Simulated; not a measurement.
**AlSiH (singlet): the correlation ladder at distance Si1–Al2 = 3.308 Å, cc-pVDZ**

How much of the correlation energy of AlSiH (singlet) does each wave-function method recover here?

The runs use an electronic-structure code, Gaussian basis; cc-pVDZ, core rule «outside noble gas», up to 10 orbitals frozen.

To be run: UHF; CCSD(T) on RHF; CCSD(T) on UHF; BCCD(T) on RHF; CISD; CCSDT(Q) on RHF; CCSDT(Q) on UHF; CISDTQ; CCSDTQ on RHF; CCSDTQ on UHF; CASSCF and MRCISD+Q, 2 electrons in 2 orbitals; CASSCF and NEVPT2, 2 electrons in 2 orbitals; CASSCF and MRCISD+Q, 8 electrons in 9 orbitals; CASSCF and NEVPT2, 8 electrons in 9 orbitals; Full CI.

8 further runs of the same task are left out: 8 for a known fault of the program.

### Step 1. The geometry

The geometry derives from a PBE0/def2-TZVP stationary point (not a proven minimum). One bond is set to the value named and the two fragments are kept rigid.

3 atoms, charge 0, spin multiplicity 1.

Atoms are counted from 1 here; the program's logs count them from 0.

Bond lengths: Al2–H3 1.595 Å.

Coordinates:

```mol
AlHSi
  3D, bonds by distance, orders not assigned

  3  1  0  0  0  0  0  0  0  0999 V2000
    0.0000    0.0000    2.7369 Si  0  0
    0.0000    0.0000   -0.5711 Al  0  0
    0.0000    0.0000   -2.1659 H   0  0
  2  3  8  0
M  END
```

In the tables R marks a restricted determinant and U an unrestricted one; 'valence' is the active space of 8 electrons in 9 orbitals; 'pair' is the active space of 2 electrons in 2 orbitals; energies count from the table's Hartree-Fock row.

### Step 2. UHF

Input file in.yaml:

```yaml
crystal:
  periodic: [false, false, false]
  atoms:
    - {symbol: Si, position_ang: [0.000000, 0.000000, 2.736935]}
    - {symbol: Al, position_ang: [0.000000, 0.000000, -0.571065]}
    - {symbol: H, position_ang: [0.000000, 0.000000, -2.165871]}
basis:
  gaussian: {orbitals: cc-pVDZ}
magnetization: {spin_polarized: true, initial_magnetization: 0}
hamiltonian: {xc: hf}
output: {orbitals: {seedname: orbitals}}
```

Command:

```sh
$ dft run in.yaml --threads 1 --pin off --events-out ev --progress --plain --max-ram 3498MiB --backend cpu
```

The log of the run:

```text
Functional definition: HF
  name "HF"
  cite "Fock, Z. Phys. 61, 126 (1930) doi:10.1007/BF01340294"
  parent pbe
  exchange = exact_x
  correlation = 0
409 factors; integrals over basis functions are off by at most 1.1e-3 eV
mean field evaluation 1: about -14455.7355 eV, gradient 5.0e0 eV
mean field evaluation 2: about -14455.7362 eV, gradient 5.0e0 eV
mean field evaluation 4: about -14456.2562 eV, gradient 6.5e-1 eV
mean field evaluation 8: about -14456.2785 eV, gradient 2.7e-3 eV
mean field evaluation 16: about -14457.2754 eV, gradient 1.5e0 eV
mean field evaluation 32: about -14457.2296 eV, gradient 2.9e0 eV
mean field evaluation 64: about -14457.0935 eV, gradient 1.5e0 eV
mean field evaluation 96: about -14456.0335 eV, gradient 7.7e-1 eV
mean field evaluation 128: about -14454.7787 eV, gradient 6.7e0 eV
mean field evaluation 160: about -14457.5199 eV, gradient 1.8e-1 eV
mean field evaluation 192: about -14446.9584 eV, gradient 7.8e0 eV
mean field -14457.52227548 eV, -531.3041439634 hartree, gradient 2.8e-6 eV, S^2 1.029331; 13 other end points of the search recorded, 0 dependent functions left out
reference -14457.52227548 eV, -531.3041439634 hartree; 14, 14 occupied and 27, 27 virtual orbitals, 409 factors
Total energy: -14457.52227548 eV, -531.3041439634 hartree
```

It took 1.8 s on 1 thread of AMD EPYC 7R13, shared host.

From the report: ⟨S²⟩ of the determinant 1.029 (pure singlet: 0.00). The determinant is far from a pure spin state, so its energy mixes those of several spin states (harmless only where they are near-degenerate, as at dissociation).

The unrestricted solution breaks the spin symmetry, so the restricted determinant is unstable here.

### Step 3. CCSD(T) on RHF

in.yaml, as its differences from that of step 2:

```diff
@@ -8,4 +8,3 @@
   gaussian: {orbitals: cc-pVDZ}
-magnetization: {spin_polarized: true, initial_magnetization: 0}
-hamiltonian: {xc: hf}
-output: {orbitals: {seedname: orbitals}}
+magnetization: {spin_polarized: false}
+correlation: {method: ccsd_t, electrons: outside_noble_gas}
```

Launched as before.

The log of the run, cut to the lines that bear on the results:

```text
Functional definition: HF
  name "HF"
  cite "Fock, Z. Phys. 61, 126 (1930) doi:10.1007/BF01340294"
  parent pbe
[...]
409 factors; integrals over basis functions are off by at most 1.1e-3 eV
[...]
mean field -14456.27852424 eV, -531.2584369481 hartree, gradient 6.4e-6 eV, S^2 0.000000; 10 other end points of the search recorded, 0 dependent functions left out; unrestricted orbitals would lower it
[...]
determinant -14456.27852424 eV, -531.2584369481 hartree, with singles and doubles -14460.67678901 eV, -531.4200701975 hartree
determinant -14454.57134880 eV, -531.1956994079 hartree, with singles and doubles -14459.03085406 eV, -531.3595832034 hartree
determinant -14449.86841101 eV, -531.0228696320 hartree, with singles and doubles -14454.75190884 eV, -531.2023348671 hartree
[...]
unrestricted determinant -14457.52227547 eV, -531.3041439631 hartree, S^2 1.0293
10 core orbitals not correlated: weight in the atoms' cores, before any rotation towards them, 1.000 or more for the frozen orbitals, at most 0.000 for the correlated occupied ones
reference -14456.27852424 eV, -531.2584369481 hartree; 4, 4 occupied and 27, 27 virtual orbitals, 409 factors
second order -3.14374036 eV of doubles, -0.00000000 eV of singles
cycle   1  -4.39825047 eV  change    1.4e-5 eV  update   7.1e-3
[...]
cycle  15  -4.40780507 eV  change   -7.7e-8 eV  update   3.6e-6
perturbative correction -0.20648435 eV, -0.0075881599 hartree
Total energy: -14460.89281366 eV, -531.4280089568 hartree
```

Wall time 2.7 s (1 thread of AMD EPYC 7R13, shared host).

From the report: correlation -4.6143 eV; T1 0.059; largest double amplitude 0.13.

### Step 4. CCSD(T) on UHF

in.yaml, as its differences from that of step 3:

```diff
@@ -8,3 +8,3 @@
   gaussian: {orbitals: cc-pVDZ}
-magnetization: {spin_polarized: false}
+magnetization: {spin_polarized: true, initial_magnetization: 0}
 correlation: {method: ccsd_t, electrons: outside_noble_gas}
```

Launched as before.

The log of the run, cut to the lines that bear on the results:

```text
Functional definition: HF
  name "HF"
  cite "Fock, Z. Phys. 61, 126 (1930) doi:10.1007/BF01340294"
  parent pbe
[...]
409 factors; integrals over basis functions are off by at most 1.1e-3 eV
[...]
mean field -14457.52227548 eV, -531.3041439634 hartree, gradient 2.5e-6 eV, S^2 1.029331; 35 other end points of the search recorded, 0 dependent functions left out
determinant -14457.52227548 eV, -531.3041439634 hartree, with singles and doubles -14461.34514920 eV, -531.4446319815 hartree
determinant -14456.98256003 eV, -531.2843097863 hartree, with singles and doubles -14460.73299202 eV, -531.4221356199 hartree
determinant -14456.82558511 eV, -531.2785410646 hartree, with singles and doubles -14460.69155845 eV, -531.4206129644 hartree
determinant -14456.75474498 eV, -531.2759377378 hartree, with singles and doubles -14461.06336956 eV, -531.4342767706 hartree
[...]
determinant -14457.52227548 eV, -531.3041439634 hartree, with singles and doubles -14461.36717325 eV, -531.4454413503 hartree
determinant -14456.75474498 eV, -531.2759377378 hartree, with singles and doubles -14461.19115068 eV, -531.4389726399 hartree
determinant -14454.57134879 eV, -531.1956994078 hartree, with singles and doubles -14459.03821433 eV, -531.3598536886 hartree
10 core orbitals not correlated: weight in the atoms' cores, before any rotation towards them, 1.000 or more for the frozen orbitals, at most 0.000 for the correlated occupied ones
reference -14457.52227548 eV, -531.3041439634 hartree; 4, 4 occupied and 27, 27 virtual orbitals, 409 factors
second order -2.68279949 eV of doubles, -0.00000000 eV of singles
cycle   1  -3.84489438 eV  change    3.4e-6 eV  update   3.6e-6
perturbative correction -0.18163048 eV, -0.0066747971 hartree
WARN: the results are in doubt because among natural orbitals full CI differs from the method by +0.877 eV
Total energy: -14461.54880035 eV, -531.4521160228 hartree
In doubt: among natural orbitals full CI differs from the method by +0.877 eV
```

Run time: 8.5 s. Hardware: 1 thread of AMD EPYC 7R13, shared host.

From the report: ⟨S²⟩ of the determinant 1.029 (pure singlet: 0.00); correlation -4.0265 eV; T1 0.035; largest double amplitude 0.20. The determinant is far from a pure spin state, so its energy mixes those of several spin states (harmless only where they are near-degenerate, as at dissociation). Mind the lines of doubt at the end of the log.

### Step 5. BCCD(T) on RHF

in.yaml, as its differences from that of step 4:

```diff
@@ -8,3 +8,3 @@
   gaussian: {orbitals: cc-pVDZ}
-magnetization: {spin_polarized: true, initial_magnetization: 0}
-correlation: {method: ccsd_t, electrons: outside_noble_gas}
+magnetization: {spin_polarized: false}
+correlation: {method: bccd_t, electrons: outside_noble_gas}
```

The command is unchanged.

The log of the run, cut to the lines that bear on the results:

```text
Functional definition: HF
  name "HF"
  cite "Fock, Z. Phys. 61, 126 (1930) doi:10.1007/BF01340294"
  parent pbe
[...]
409 factors; integrals over basis functions are off by at most 1.1e-3 eV
[...]
mean field -14456.27852424 eV, -531.2584369481 hartree, gradient 6.4e-6 eV, S^2 0.000000; 10 other end points of the search recorded, 0 dependent functions left out; unrestricted orbitals would lower it
[...]
determinant -14456.27852424 eV, -531.2584369481 hartree, with singles and doubles -14460.67678901 eV, -531.4200701975 hartree
determinant -14454.57134880 eV, -531.1956994079 hartree, with singles and doubles -14459.03085406 eV, -531.3595832034 hartree
determinant -14449.86841101 eV, -531.0228696320 hartree, with singles and doubles -14454.75190884 eV, -531.2023348671 hartree
[...]
unrestricted determinant -14457.52227547 eV, -531.3041439631 hartree, S^2 1.0293
10 core orbitals not correlated: weight in the atoms' cores, before any rotation towards them, 1.000 or more for the frozen orbitals, at most 0.000 for the correlated occupied ones
reference -14456.27852424 eV, -531.2584369481 hartree; 4, 4 occupied and 27, 27 virtual orbitals, 409 factors
second order -3.14374036 eV of doubles, -0.00000000 eV of singles
cycle   1  -4.39151895 eV  change    6.7e-3 eV  update   4.0e-2
[...]
cycle  17  -4.34874143 eV  change    4.0e-6 eV  update   4.1e-6
perturbative correction -0.24832138 eV, -0.0091256423 hartree
WARN: the results are in doubt because among natural orbitals full CI differs from the method by -0.093 eV
Total energy: -14460.87558704 eV, -531.4273758902 hartree
In doubt: among natural orbitals full CI differs from the method by -0.093 eV
```

Run time: 2.8 s. Hardware: 1 thread of AMD EPYC 7R13, shared host.

From the report: correlation -4.5971 eV; largest double amplitude 0.15. Mind the lines of doubt at the end of the log.

### Step 6. CISD

in.yaml, as its differences from that of step 5:

```diff
@@ -8,3 +8,2 @@
   gaussian: {orbitals: cc-pVDZ}
-magnetization: {spin_polarized: false}
-correlation: {method: bccd_t, electrons: outside_noble_gas}
+correlation: {active_space: {ras: {orbitals: [4, 0, 27], electrons: 8, max_holes: 2, max_particles: 2}, fixed_orbitals: true}}
```

The command is unchanged.

The log of the run:

```text
Functional definition: HF
  name "HF"
  cite "Fock, Z. Phys. 61, 126 (1930) doi:10.1007/BF01340294"
  parent pbe
  exchange = exact_x
  correlation = 0
409 factors; integrals over basis functions are off by at most 1.1e-3 eV
mean field evaluation 1: about -14455.7355 eV, gradient 7.0e0 eV
mean field evaluation 2: about -14455.7362 eV, gradient 7.0e0 eV
mean field evaluation 4: about -14456.2562 eV, gradient 9.2e-1 eV
mean field evaluation 8: about -14456.2785 eV, gradient 4.0e-3 eV
mean field evaluation 16: about -14456.2784 eV, gradient 5.4e-2 eV
mean field evaluation 32: about -14449.8684 eV, gradient 9.7e-7 eV
mean field evaluation 64: about -14455.3991 eV, gradient 3.5e0 eV
mean field -14456.27852424 eV, -531.2584369481 hartree, gradient 6.4e-6 eV, S^2 0.000000; 9 other end points of the search recorded, 0 dependent functions left out
reference -14456.27852424 eV, -531.2584369481 hartree; 14, 14 occupied and 27, 27 virtual orbitals, 409 factors
state -14460.20854365 eV, -531.4028624979 hartree
Total energy: -14460.20854365 eV, -531.4028624979 hartree
```

It took 0.94 s on 1 thread of AMD EPYC 7R13, shared host.

From the report: 4,581 determinants.

### Step 7. CCSDT(Q) on RHF

in.yaml, as its differences from that of step 6:

```diff
@@ -8,2 +8,3 @@
   gaussian: {orbitals: cc-pVDZ}
-correlation: {active_space: {ras: {orbitals: [4, 0, 27], electrons: 8, max_holes: 2, max_particles: 2}, fixed_orbitals: true}}
+magnetization: {spin_polarized: false}
+correlation: {method: ccsdt_q, electrons: outside_noble_gas}
```

Launched as before.

The log of the run, cut to the lines that bear on the results:

```text
Functional definition: HF
  name "HF"
  cite "Fock, Z. Phys. 61, 126 (1930) doi:10.1007/BF01340294"
  parent pbe
[...]
743 factors; integrals over basis functions are off by at most 2.2e-7 eV
[...]
mean field -14456.27853854 eV, -531.2584374738 hartree, gradient 8.9e-6 eV, S^2 0.000000; 10 other end points of the search recorded, 0 dependent functions left out; unrestricted orbitals would lower it
[...]
determinant -14456.27853854 eV, -531.2584374738 hartree, with singles and doubles -14460.67682019 eV, -531.4200713432 hartree
determinant -14454.57136732 eV, -531.1957000886 hartree, with singles and doubles -14459.03095342 eV, -531.3595868551 hartree
determinant -14449.86846808 eV, -531.0228717293 hartree, with singles and doubles -14454.75201345 eV, -531.2023387116 hartree
[...]
unrestricted determinant -14457.52229651 eV, -531.3041447362 hartree, S^2 1.0293
10 core orbitals not correlated: weight in the atoms' cores, before any rotation towards them, 1.000 or more for the frozen orbitals, at most 0.000 for the correlated occupied ones
reference -14456.27853854 eV, -531.2584374738 hartree; 4, 4 occupied and 27, 27 virtual orbitals, 743 factors
second order -3.14378875 eV of doubles, -0.00000000 eV of singles
cycle   1  -3.87364648 eV  change   -7.3e-1 eV  update   1.1e-1
[...]
cycle  42  -4.74564956 eV  change    1.0e-8 eV  update   3.2e-7
perturbative correction -0.07708393 eV, -0.0028327821 hartree
Total energy: -14461.10127203 eV, -531.4356696606 hartree
```

It took 5.5 s on 1 thread of AMD EPYC 7R13, shared host.

From the report: correlation -4.8227 eV; T1 0.082; largest double amplitude 0.41.

### Step 8. CCSDT(Q) on UHF

in.yaml, as its differences from that of step 7:

```diff
@@ -8,3 +8,3 @@
   gaussian: {orbitals: cc-pVDZ}
-magnetization: {spin_polarized: false}
+magnetization: {spin_polarized: true, initial_magnetization: 0}
 correlation: {method: ccsdt_q, electrons: outside_noble_gas}
```

Launched as before.

The log of the run, cut to the lines that bear on the results:

```text
Functional definition: HF
  name "HF"
  cite "Fock, Z. Phys. 61, 126 (1930) doi:10.1007/BF01340294"
  parent pbe
[...]
743 factors; integrals over basis functions are off by at most 2.2e-7 eV
[...]
mean field -14457.52229651 eV, -531.3041447363 hartree, gradient 8.4e-7 eV, S^2 1.029331; 35 other end points of the search recorded, 0 dependent functions left out
determinant -14457.52229651 eV, -531.3041447363 hartree, with singles and doubles -14461.34518378 eV, -531.4446332522 hartree
determinant -14456.98258458 eV, -531.2843106885 hartree, with singles and doubles -14460.73302884 eV, -531.4221369728 hartree
determinant -14456.82560872 eV, -531.2785419322 hartree, with singles and doubles -14460.69157286 eV, -531.4206134939 hartree
determinant -14456.75476811 eV, -531.2759385877 hartree, with singles and doubles -14461.06338438 eV, -531.4342773150 hartree
[...]
determinant -14456.75476811 eV, -531.2759385877 hartree, with singles and doubles -14461.19118367 eV, -531.4389738524 hartree
determinant -14454.57136732 eV, -531.1957000885 hartree, with singles and doubles -14459.03825865 eV, -531.3598553172 hartree
10 core orbitals not correlated: weight in the atoms' cores, before any rotation towards them, 1.000 or more for the frozen orbitals, at most 0.000 for the correlated occupied ones
reference -14457.52229651 eV, -531.3041447363 hartree; 4, 4 occupied and 27, 27 virtual orbitals, 743 factors
second order -2.68283313 eV of doubles, -0.00000000 eV of singles
cycle   1  -3.37057177 eV  change   -6.9e-1 eV  update   9.6e-2
[...]
cycle  34  -4.28127044 eV  change   -8.6e-9 eV  update   1.7e-7
perturbative correction -0.06102474 eV, -0.0022426178 hartree
WARN: the results are in doubt because among natural orbitals full CI differs from the method by +0.904 eV
Total energy: -14461.86459170 eV, -531.4637211409 hartree
In doubt: among natural orbitals full CI differs from the method by +0.904 eV
```

Run time: 20 s. Hardware: 1 thread of AMD EPYC 7R13, shared host.

From the report: ⟨S²⟩ of the determinant 1.029 (pure singlet: 0.00); correlation -4.3423 eV; T1 0.037; largest double amplitude 0.61. The determinant is far from a pure spin state, so its energy mixes those of several spin states (harmless only where they are near-degenerate, as at dissociation). The program marks this result as in doubt; its last lines say why.

### Step 9. CISDTQ

in.yaml, as its differences from that of step 8:

```diff
@@ -8,3 +8,2 @@
   gaussian: {orbitals: cc-pVDZ}
-magnetization: {spin_polarized: true, initial_magnetization: 0}
-correlation: {method: ccsdt_q, electrons: outside_noble_gas}
+correlation: {active_space: {ras: {orbitals: [4, 0, 27], electrons: 8, max_holes: 4, max_particles: 4}, fixed_orbitals: true}}
```

Command:

```sh
$ dft run in.yaml --threads 2 --pin off --events-out ev --progress --plain --max-ram 31488MiB --backend cuda --devices 0, --max-vram 37GiB
```

The log of the run:

```text
Functional definition: HF
  name "HF"
  cite "Fock, Z. Phys. 61, 126 (1930) doi:10.1007/BF01340294"
  parent pbe
  exchange = exact_x
  correlation = 0
409 factors; integrals over basis functions are off by at most 1.1e-3 eV
mean field evaluation 1: about -14455.7355 eV, gradient 7.0e0 eV
mean field evaluation 2: about -14455.7362 eV, gradient 7.0e0 eV
mean field evaluation 4: about -14456.2561 eV, gradient 9.2e-1 eV
mean field evaluation 8: about -14456.2785 eV, gradient 4.0e-3 eV
mean field evaluation 16: about -14456.2784 eV, gradient 5.4e-2 eV
mean field evaluation 32: about -14449.8684 eV, gradient 9.7e-7 eV
mean field evaluation 64: about -14455.3976 eV, gradient 3.5e0 eV
mean field -14456.27852424 eV, -531.2584369481 hartree, gradient 6.4e-6 eV, S^2 0.000000; 9 other end points of the search recorded, 0 dependent functions left out
reference -14456.27852424 eV, -531.2584369481 hartree; 14, 14 occupied and 27, 27 virtual orbitals, 409 factors
state -14460.98026844 eV, -531.4312228606 hartree
Total energy: -14460.98026844 eV, -531.4312228606 hartree
```

Run time: 3.4 s. Hardware: 1 × H100 (card shared with other runs) with 2 threads of AMD EPYC 7R13, shared host; peak host memory 0.77 GiB.

From the report: 1,881,427 determinants.

### Step 10. CCSDTQ on RHF

in.yaml, as its differences from that of step 9:

```diff
@@ -8,2 +8,3 @@
   gaussian: {orbitals: cc-pVDZ}
-correlation: {active_space: {ras: {orbitals: [4, 0, 27], electrons: 8, max_holes: 4, max_particles: 4}, fixed_orbitals: true}}
+magnetization: {spin_polarized: false}
+correlation: {method: ccsdtq, electrons: outside_noble_gas}
```

The command is unchanged.

The log of the run, cut to the lines that bear on the results:

```text
Functional definition: HF
  name "HF"
  cite "Fock, Z. Phys. 61, 126 (1930) doi:10.1007/BF01340294"
  parent pbe
[...]
743 factors; integrals over basis functions are off by at most 2.2e-7 eV
[...]
mean field -14456.27853854 eV, -531.2584374738 hartree, gradient 8.9e-6 eV, S^2 0.000000; 10 other end points of the search recorded, 0 dependent functions left out; unrestricted orbitals would lower it
[...]
determinant -14456.27853854 eV, -531.2584374738 hartree, with singles and doubles -14460.67681766 eV, -531.4200712502 hartree
determinant -14454.57136732 eV, -531.1957000886 hartree, with singles and doubles -14459.03090238 eV, -531.3595849792 hartree
determinant -14449.86846808 eV, -531.0228717293 hartree, with singles and doubles -14454.75201495 eV, -531.2023387667 hartree
[...]
unrestricted determinant -14457.52229651 eV, -531.3041447362 hartree, S^2 1.0293
10 core orbitals not correlated: weight in the atoms' cores, before any rotation towards them, 1.000 or more for the frozen orbitals, at most 0.000 for the correlated occupied ones
reference -14456.27853854 eV, -531.2584374738 hartree; 4, 4 occupied and 27, 27 virtual orbitals, 743 factors
second order -3.14378875 eV of doubles, -0.00000000 eV of singles
cycle   1  -3.87364808 eV  change   -7.3e-1 eV  update   1.1e-1
[...]
cycle  45  -4.83395351 eV  change    5.0e-7 eV  update   8.0e-7
WARN: these amplitudes may be one of several solutions (largest doubles amplitude 0.73, level shift 0.00 eV)
Total energy: -14461.11249205 eV, -531.4360819888 hartree
```

Run time: 8 s. Hardware: 1 × H100 (card shared with other runs) with 2 threads of AMD EPYC 7R13, shared host; peak host memory 0.84 GiB.

From the report: correlation -4.8340 eV; T1 0.078; largest double amplitude 0.73. The report flags that the cluster equations may have other roots.

(Part 1 of 2 ends here.)
